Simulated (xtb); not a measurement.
**GFN1-xTB run of C4H6 (1-methylcyclopropene)**

We compute an optimisation with harmonic vibrations of C4H6 (1-methylcyclopropene). 

The results are computed with xtb 6.7.1 later snapshot.

7 further runs of the same task are left out: 7 set aside as unsound or not needed.

**What was measured.**

NIST CCCBDB quotes, for the gas: dipole moment 0.84 D.

The results are compared with them further down.

**1. The molecule**

C4H6: 10 atoms, total charge 0, spin state singlet. SMILES: `CC1=CC1`. The coordinates come from a GFN2-xTB relaxation. The run starts from this shape.

Bond lengths: C1–C2 1.465 Å, C2–C3 1.299 Å, C2–C4 1.502 Å, C3–C4 1.504 Å, C1–H5 1.089 Å, C1–H6 1.091 Å, C1–H7 1.091 Å, C3–H8 1.061 Å, C4–H9 1.086 Å, C4–H10 1.086 Å. Some angles: C1–C2–C3 152.9°, C1–C2–C4 142.6°, C3–C2–C4 64.5°, C2–C3–C4 64.3°, C2–C4–C3 51.2°, C2–C1–H5 110.9°, C2–C1–H6 109.9°, C2–C1–H7 109.9°, C2–C3–H8 151.5°, C4–C3–H8 144.1°.

**2. An optimisation with harmonic vibrations at GFN1-xTB**

The input, mol.xyz:

```xyz
10
C4H6
C     -1.05348000     0.77281000    -0.69641000
C     -0.08814000    -0.13565000    -0.07316000
C      0.39100000    -1.31512000     0.18317000
C      1.13467000    -0.16241000     0.79861000
H     -1.79198000     0.21840000    -1.27310000
H     -1.56312000     1.35633000     0.07125000
H     -0.53522000     1.47084000    -1.35491000
H      0.36787000    -2.37202000     0.08964000
H      1.04292000     0.02950000     1.86347000
H      2.09549000     0.13733000     0.39143000
```

Started as:

```console
$ xtb --ohess vtight -u 0 --gfn 1 -- mol.xyz | tee mol.out
```

Output:

```text
* xtb version 6.7.1
[...]
          :  # basis functions                  28          :
[...]
          :  # electrons                        22          :
[...]
          :  Hamiltonian                  GFN1-xTB          :
[...]
          :  net charge                          0          :
          :  unpaired electrons                  0          :
[...]
   *** convergence criteria satisfied after 9 iterations ***
[...]
   *** GEOMETRY OPTIMIZATION CONVERGED AFTER 7 ITERATIONS ***
[...]
   *** convergence criteria satisfied after 3 iterations ***
[...]
         ::                     SUMMARY                     ::
         :::::::::::::::::::::::::::::::::::::::::::::::::::::
         :: total energy             -11.598362116618 Eh    ::
         :: gradient norm              0.000023735892 Eh/a0 ::
         :: HOMO-LUMO gap              4.899925788184 eV    ::
         ::.................................................::
         :: SCC energy               -11.803486656640 Eh    ::
         :: -> electrostatic           0.000794837430 Eh    ::
         :: repulsion energy           0.207685178655 Eh    ::
         :: dispersion energy         -0.002560638633 Eh    ::
         :: halogen bond corr.         0.000000000000 Eh    ::
         :: add. restraining           0.000000000000 Eh    ::
         :: total charge               0.000000000000 e     ::
         :::::::::::::::::::::::::::::::::::::::::::::::::::::
[...]
        11        2.0000           -0.4102420             -11.1633 (HOMO)
        12                         -0.2301731              -6.2633 (LUMO)
[...]
     #   Z sym  total        # sym  WBO       # sym  WBO       # sym  WBO
 ---------------------------------------------------------------------------
     1   6      3.997 --     2      1.036     5      0.980     7      0.969
                             6      0.969
     2   6      3.955 --     3      1.937     1      1.036     4      0.946
     3   6      3.958 --     2      1.937     8      0.974     4      0.952
     4   6      3.915 --    10      0.982     9      0.982     3      0.952
                             2      0.946
     5   1      1.005 --     1      0.980
     6   1      1.006 --     1      0.969
     7   1      1.006 --     1      0.969
     8   1      0.998 --     3      0.974
     9   1      1.012 --     4      0.982
    10   1      1.012 --     4      0.982
 ---------------------------------------------------------------------------
[...]
 projected vibrational frequencies (cm⁻¹)
eigval :       -0.00    -0.00    -0.00    -0.00     0.00     0.00
eigval :       81.98   292.41   306.10   646.95   726.25   911.87
eigval :      970.64   990.48  1019.92  1023.61  1066.32  1101.39
eigval :     1225.67  1373.21  1451.22  1456.07  1471.41  1890.15
eigval :     3016.35  3035.34  3050.38  3052.20  3066.87  3238.21
 reduced masses (amu)
    1:      2.39    2:      5.22    3:      4.48    4:      4.23    5:      2.80    6:      3.63
    7:      1.09    8:      2.68    9:      2.60   10:      1.27   11:      3.01   12:      1.21
[...]
         ::                  THERMODYNAMIC                  ::
         :::::::::::::::::::::::::::::::::::::::::::::::::::::
         :: total free energy         -11.542402156118 Eh   ::
         ::.................................................::
         :: total energy              -11.598362116618 Eh   ::
         :: zero point energy           0.083073362781 Eh   ::
         :: G(RRHO) w/o ZPVE           -0.027113402281 Eh   ::
         :: G(RRHO) contrib.            0.055959960500 Eh   ::
         :::::::::::::::::::::::::::::::::::::::::::::::::::::
[...]
          | TOTAL ENERGY              -11.598362116618 Eh   |
          | TOTAL ENTHALPY            -11.509367640035 Eh   |
          | TOTAL FREE ENERGY         -11.542402156118 Eh   |
          | GRADIENT NORM               0.000023733722 Eh/α |
[...]
```

Standard error:

```text
normal termination of xtb
```

It also wrote vibspectrum:

```text
$vibrational spectrum
#  mode     symmetry     wave number   IR intensity    selection rules
#                         cm**(-1)      (km*mol⁻¹)        IR
     1                      -0.00         0.00000          -
     2                      -0.00         0.00000          -
     3                      -0.00         0.00000          -
     4                      -0.00         0.00000          -
     5                       0.00         0.00000          -
     6                       0.00         0.00000          -
     7        a             81.98         0.44219         YES
     8        a            292.41         3.49882         YES
     9        a            306.10         0.48034         YES
    10        a            646.95        27.45775         YES
    11        a            726.25         1.23015         YES
    12        a            911.87         3.14314         YES
    13        a            970.64         8.22865         YES
    14        a            990.48         4.73570         YES
    15        a           1019.92         7.26185         YES
    16        a           1023.61        39.02440         YES
    17        a           1066.32         0.26880         YES
    18        a           1101.39        20.08596         YES
    19        a           1225.67        13.44436         YES
    20        a           1373.21        15.39997         YES
    21        a           1451.22         9.38208         YES
    22        a           1456.07        11.19137         YES
    23        a           1471.41         0.42584         YES
    24        a           1890.15        29.86731         YES
    25        a           3016.35        13.63198         YES
    26        a           3035.34        35.85730         YES
    27        a           3050.38         5.83216         YES
    28        a           3052.20        28.78147         YES
    29        a           3066.87        14.09695         YES
    30        a           3238.21         0.67908         YES
$end
```

Wall time 0.23 s (1 thread of Arm Neoverse V2, shared host).

**3. What came out**

Level: GFN1-xTB.

| quantity | value |
| --- | --- |
| total energy at the end | -11.59836 Eh |
| dipole moment | 0.88 D |
| HOMO energy | -11.16 eV |
| LUMO energy | -6.26 eV |
| HOMO–LUMO gap | 4.90 eV |
| dispersion energy | -6.72 kJ/mol |
| lowest harmonic wavenumber | 82 cm⁻¹ |
| highest harmonic wavenumber | 3238 cm⁻¹ |
| zero-point energy | 218.1 kJ/mol |

In words: At the final geometry: Bond lengths: C1–C2 1.474 Å, C2–C3 1.301 Å, C2–C4 1.498 Å, C3–C4 1.503 Å, C1–H5 1.091 Å, C1–H6 1.092 Å, C1–H7 1.092 Å, C3–H8 1.068 Å, C4–H9 1.089 Å, C4–H10 1.089 Å. Some angles: C1–C2–C3 152.1°, C1–C2–C4 143.3°, C3–C2–C4 64.5°, C2–C3–C4 64.1°, C2–C4–C3 51.4°, C2–C1–H5 110.7°, C2–C1–H6 110.1°, C2–C1–H7 110.1°, C2–C3–H8 151.7°, C4–C3–H8 144.2°. All 24 modes are real, so the shape is a minimum at this level. The measured dipole moment is 0.84 D (NIST CCCBDB); the computed value is 0.04 D (4 %) too high.
